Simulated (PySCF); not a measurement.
# Methyl cyclopropyl ketone (C5H8O): electronic excitations at several levels of theory, part 2 of 2

PySCF 2.14.0. Atoms count from 0.

## (6) TDDFT and polarisability: LC-wPBE/def2-SVPD

Job settings and geometry (Å):

```
{"job": {"kind": "uv", "xc": "LC-wPBE", "basis": "def2-SVPD", "ip": true}, "charge": 0, "multiplicity": 1}
C      2.161446     0.040645    -0.309047
C      0.805635    -0.374568     0.197475
O      0.670062    -1.204194     1.069425
C     -0.372786     0.290632    -0.431900
C     -1.571274     0.541533     0.456745
C     -1.635014    -0.531972    -0.561991
H      2.238914    -0.163835    -1.389123
H      2.945703    -0.503830     0.230779
H      2.299085     1.126102    -0.179192
H     -0.161825     1.022625    -1.215877
H     -1.451658     0.234937     1.499321
H     -2.130049     1.466297     0.294021
H     -1.557869    -1.562987    -0.206567
H     -2.240371    -0.381384    -1.459048
```

Level: TDDFT LC-wPBE/def2-SVPD, vertical, gas phase, core orbitals frozen in the response.

Output:

```text
coarse grid: 11480 points
cycle   1  E = -269.9982326380  dE =  1.165e+00  |g| = 8.199e-01  |ddm| = 5.116e+00
cycle   2  E = -269.8831875928  dE =  1.150e-01  |g| = 1.209e+00  |ddm| = 2.058e+00
cycle   3  E = -270.1456433398  dE = -2.625e-01  |g| = 4.556e-02  |ddm| = 1.327e+00
cycle   4  E = -270.1464665970  dE = -8.233e-04  |g| = 2.202e-02  |ddm| = 1.659e-01
cycle   5  E = -270.1466259402  dE = -1.593e-04  |g| = 7.141e-03  |ddm| = 6.483e-02
cycle   6  E = -270.1466490698  dE = -2.313e-05  |g| = 2.108e-03  |ddm| = 2.401e-02
cycle   7  E = -270.1466520312  dE = -2.961e-06  |g| = 7.678e-04  |ddm| = 1.037e-02
final grid: 110224 points
cycle   8  E = -270.2015011866  dE = -2.599e-05  |g| = 4.223e-03  |ddm| = 8.403e-02
cycle   9  E = -270.2015019468  dE = -7.602e-07  |g| = 4.333e-03  |ddm| = 1.532e-02
cycle  10  E = -270.2015055590  dE = -3.612e-06  |g| = 7.584e-04  |ddm| = 4.988e-03
cycle  11  E = -270.2015056834  dE = -1.244e-07  |g| = 1.850e-04  |ddm| = 1.228e-03
cycle  12  E = -270.2015056942  dE = -1.080e-08  |g| = 4.227e-05  |ddm| = 5.711e-04
cycle  13  E = -270.2015056950  dE = -7.215e-10  |g| = 1.427e-05  |ddm| = 1.359e-04
converged SCF energy = -270.2015056950

Static polarisability (au): isotropic 59.446, principal 51.581 57.986 68.771

Singlet excitations
state   eV       nm        f      main configurations
  1   4.5884    270.2   0.00002   H->L 0.95
  2   7.6569    161.9   0.20726   H-1->L 0.94
  3   7.9648    155.7   0.02790   H->L+1 0.64, H->L+4 0.21, H->L+5 0.09
  4   8.1539    152.1   0.01075   H-2->L 0.92
  5   8.7632    141.5   0.01446   H->L+4 0.55, H->L+1 0.20, H->L+2 0.13
  6   8.9747    138.1   0.00002   H-1->L+1 0.40, H->L+3 0.22, H-1->L+4 0.10
  7   8.9858    138.0   0.00135   H-5->L 0.57, H->L+3 0.26
  8   9.0122    137.6   0.00034   H->L+3 0.33, H-1->L+1 0.26, H-5->L 0.17
  9   9.0835    136.5   0.00661   H->L+2 0.50, H-2->L+1 0.13, H-3->L 0.08
 10   9.4232    131.6   0.13270   H-3->L 0.54, H-2->L+1 0.16

Triplet excitations (Tamm-Dancoff, eV): 4.0172 5.7312 7.5163 7.5665
Vertical ionisation energy (delta-SCF) = 9.6636 eV
```

Run time: 72 s. Hardware: 1 thread, shared host.

In short: HOMO -10.08 eV, LUMO 1.94 eV; lowest singlet 4.59 eV.

## (7) Ultraviolet spectrum: PBE0/6-31G*

Settings changed since step 6:

```diff
@@ -1,2 +1,2 @@
-{"job": {"kind": "uv", "xc": "LC-wPBE", "basis": "def2-SVPD", "ip": true}, "charge": 0, "multiplicity": 1}
+{"job": {"kind": "uv", "xc": "PBE0", "basis": "6-31G*"}, "charge": 0, "multiplicity": 1}
 C      2.161446     0.040645    -0.309047
```

With the program's defaults for keys left out, this is: TDDFT PBE0/6-31G*, vertical, gas phase, core orbitals frozen in the response.

Output:

```text
coarse grid: 11480 points
cycle   1  E = -270.1447969620  dE =  8.562e-01  |g| = 7.868e-01  |ddm| = 3.416e+00
cycle   2  E = -269.7740664692  dE =  3.707e-01  |g| = 1.573e+00  |ddm| = 2.497e+00
cycle   3  E = -270.2705876247  dE = -4.965e-01  |g| = 1.700e-01  |ddm| = 1.910e+00
cycle   4  E = -270.2773801169  dE = -6.792e-03  |g| = 5.138e-02  |ddm| = 2.036e-01
cycle   5  E = -270.2779917741  dE = -6.117e-04  |g| = 9.789e-03  |ddm| = 5.142e-02
cycle   6  E = -270.2780118457  dE = -2.007e-05  |g| = 3.581e-03  |ddm| = 1.148e-02
cycle   7  E = -270.2780148351  dE = -2.989e-06  |g| = 7.740e-04  |ddm| = 4.816e-03
final grid: 110224 points
cycle   8  E = -270.2241123408  dE = -9.991e-06  |g| = 1.147e-02  |ddm| = 2.205e-02
cycle   9  E = -270.2240474645  dE =  6.488e-05  |g| = 2.139e-02  |ddm| = 2.711e-02
cycle  10  E = -270.2241407971  dE = -9.333e-05  |g| = 2.315e-03  |ddm| = 1.862e-02
cycle  11  E = -270.2241419903  dE = -1.193e-06  |g| = 1.460e-04  |ddm| = 2.118e-03
cycle  12  E = -270.2241419941  dE = -3.784e-09  |g| = 8.544e-05  |ddm| = 2.554e-04
cycle  13  E = -270.2241419960  dE = -1.863e-09  |g| = 1.053e-05  |ddm| = 1.007e-04
cycle  14  E = -270.2241419960  dE = -2.615e-11  |g| = 3.095e-06  |ddm| = 1.317e-05
converged SCF energy = -270.2241419960

Static polarisability (au): isotropic 51.964, principal 43.568 51.343 60.982

Singlet excitations
state   eV       nm        f      main configurations
  1   4.5997    269.5   0.00001   H->L 0.99
  2   7.2817    170.3   0.16953   H-1->L 0.94
  3   7.3163    169.5   0.00942   H-2->L 0.98
  4   8.4176    147.3   0.00026   H->L+1 0.96
  5   8.6724    143.0   0.00005   H-5->L 0.96
  6   8.7970    140.9   0.02488   H-3->L 0.76, H-4->L 0.14
  7   9.1584    135.4   0.02119   H->L+2 0.79, H-4->L 0.17
  8   9.3717    132.3   0.20267   H->L+3 0.64, H-4->L 0.29
  9   9.4093    131.8   0.00177   H-1->L+1 0.96
 10   9.6059    129.1   0.03901   H-4->L 0.29, H->L+3 0.24, H->L+2 0.10

Triplet excitations (Tamm-Dancoff, eV): 4.0054 5.5457 6.8851 7.1440
```

Wall time 13 s (1 thread, shared host).

This run: HOMO -6.93 eV, LUMO 0.01 eV; lowest singlet 4.60 eV.

## (8) Ultraviolet spectrum: PBE0/def2-SVP

Settings changed since step 7:

```diff
@@ -1,2 +1,2 @@
-{"job": {"kind": "uv", "xc": "PBE0", "basis": "6-31G*"}, "charge": 0, "multiplicity": 1}
+{"job": {"kind": "uv", "xc": "PBE0", "basis": "def2-SVP"}, "charge": 0, "multiplicity": 1}
 C      2.161446     0.040645    -0.309047
```

With the program's defaults for keys left out, this is: TDDFT PBE0/def2-SVP, vertical, gas phase, core orbitals frozen in the response.

Output:

```text
coarse grid: 11480 points
cycle   1  E = -269.8606409148  dE =  8.083e-01  |g| = 7.731e-01  |ddm| = 3.863e+00
cycle   2  E = -269.4720840213  dE =  3.886e-01  |g| = 1.593e+00  |ddm| = 3.652e+00
cycle   3  E = -269.9827040930  dE = -5.106e-01  |g| = 1.504e-01  |ddm| = 2.877e+00
cycle   4  E = -269.9879059692  dE = -5.202e-03  |g| = 5.444e-02  |ddm| = 2.035e-01
cycle   5  E = -269.9886107159  dE = -7.047e-04  |g| = 9.084e-03  |ddm| = 5.874e-02
cycle   6  E = -269.9886273498  dE = -1.663e-05  |g| = 3.581e-03  |ddm| = 1.189e-02
cycle   7  E = -269.9886303468  dE = -2.997e-06  |g| = 7.609e-04  |ddm| = 5.960e-03
final grid: 110224 points
cycle   8  E = -270.0342925018  dE = -1.229e-05  |g| = 1.169e-02  |ddm| = 3.063e-02
cycle   9  E = -270.0342199942  dE =  7.251e-05  |g| = 2.237e-02  |ddm| = 3.401e-02
cycle  10  E = -270.0343212825  dE = -1.013e-04  |g| = 2.090e-03  |ddm| = 2.471e-02
cycle  11  E = -270.0343222771  dE = -9.946e-07  |g| = 1.317e-04  |ddm| = 2.298e-03
cycle  12  E = -270.0343222800  dE = -2.855e-09  |g| = 8.758e-05  |ddm| = 3.349e-04
cycle  13  E = -270.0343222819  dE = -1.980e-09  |g| = 8.614e-06  |ddm| = 1.206e-04
cycle  14  E = -270.0343222820  dE = -1.728e-11  |g| = 2.673e-06  |ddm| = 1.563e-05
converged SCF energy = -270.0343222820

Static polarisability (au): isotropic 53.508, principal 45.345 52.121 63.059

Singlet excitations
state   eV       nm        f      main configurations
  1   4.5866    270.3   0.00002   H->L 0.99
  2   7.2769    170.4   0.17118   H-1->L 0.93
  3   7.3310    169.1   0.00897   H-2->L 0.98
  4   7.7683    159.6   0.00179   H->L+1 0.98
  5   8.3719    148.1   0.02752   H->L+2 0.88
  6   8.6110    144.0   0.00012   H-5->L 0.96
  7   8.6926    142.6   0.06575   H-3->L 0.69, H-4->L 0.14, H->L+3 0.12
  8   8.8356    140.3   0.00147   H-1->L+1 0.94
  9   8.8700    139.8   0.07529   H->L+3 0.80, H-4->L 0.10
 10   9.1278    135.8   0.00309   H->L+4 0.92

Triplet excitations (Tamm-Dancoff, eV): 3.9865 5.5467 6.9022 7.1473
```

Run time: 16 s. Hardware: 1 thread, shared host.

Key values: HOMO -7.11 eV, LUMO -0.20 eV; lowest singlet 4.59 eV.

## (9) Side by side: electronic excitations

Excitations and ground-state properties, with basis size and wall time:

```
                run  lowest singlet (eV)  brightest (eV)      f  gap (eV)  α (Å³)  μ (D)  functions  time
BHandHLYP/def2-SVPD                 4.82            7.63  0.221      9.61    8.85   3.11        187  75 s
CAM-B3LYP/def2-SVPD                 4.60            7.33  0.109      9.50    9.05   3.05        187  95 s
  wB97X-D/def2-SVPD                 4.61            7.30  0.201     10.62    9.06   3.02        187  62 s
  LC-wPBE/def2-SVPD                 4.59            7.66  0.207     12.02    8.81   3.02        187  72 s
        PBE0/6-31G*                 4.60            9.37  0.203      6.93    7.70   2.74        100  13 s
      PBE0/def2-SVP                 4.59            7.28  0.171      6.92    7.93   2.76        124  16 s
```

Measured dipole: 2.62 D (gas; NIST CCCBDB Release 22 (SRD 101), experimental dipoles).

## (10) What came out

The summary covers parts 1 to 2.

| quantity | value |
| --- | --- |
| point group | Cs |
| rotational constants (main isotopes) | 7.25, 2.64, 2.31 GHz |
| lowest singlet (BHandHLYP/def2-SVPD) | 4.82 eV (257 nm), f = 0.000 |
| brightest single state of those computed | state 2, 7.63 eV, f = 0.221 |
| lowest triplet | 4.28 eV |
| vertical ionisation energy (ΔSCF) | 9.38 eV |
| range of the lowest singlet | 4.59 to 4.82 eV |

In words: Single values in the summary come from the first run of each kind that ended normally (BHandHLYP/def2-SVPD), which need not be the best level. Relaxing lowered the energy by 0.066 eV in 5 steps; the close pair that moved most is C4–C5, from 1.502 to 1.481 Å. No frequency check was run at this level, so the end point may be a saddle. The lowest singlet, at 4.82 eV, is HOMO→LUMO 0.93 and is dark; of the 10 states computed, the strongest absorption comes from state 2 at 7.63 eV. The lowest triplet lies 0.53 eV below the lowest singlet (triplets in Tamm-Dancoff, singlets in full TDDFT). At BHandHLYP/def2-SVPD, the highest states lie near or above the ionisation energy, where they hang on the basis. The orbital energy would give 8.84 eV for ionisation, ΔSCF gives 9.38 eV. The dipole moment, 3.11 D, compares with 2.62 D measured (one conformer here). The lowest singlet runs from 4.59 eV (PBE0/def2-SVP) to 4.82 eV (BHandHLYP/def2-SVPD), while the orbital gap spans 6.92 to 12.02 eV. The lowest state need not be the same one in every run. The runs solved for a few states only, so the brightest column depends on that window. For the measured dipole, PBE0/6-31G* misses least (0.12 D, 13 s) and BHandHLYP/def2-SVPD most (0.49 D, 75 s). One molecule ranks no method: errors cancel, and vibration and temperature are missing from all runs.
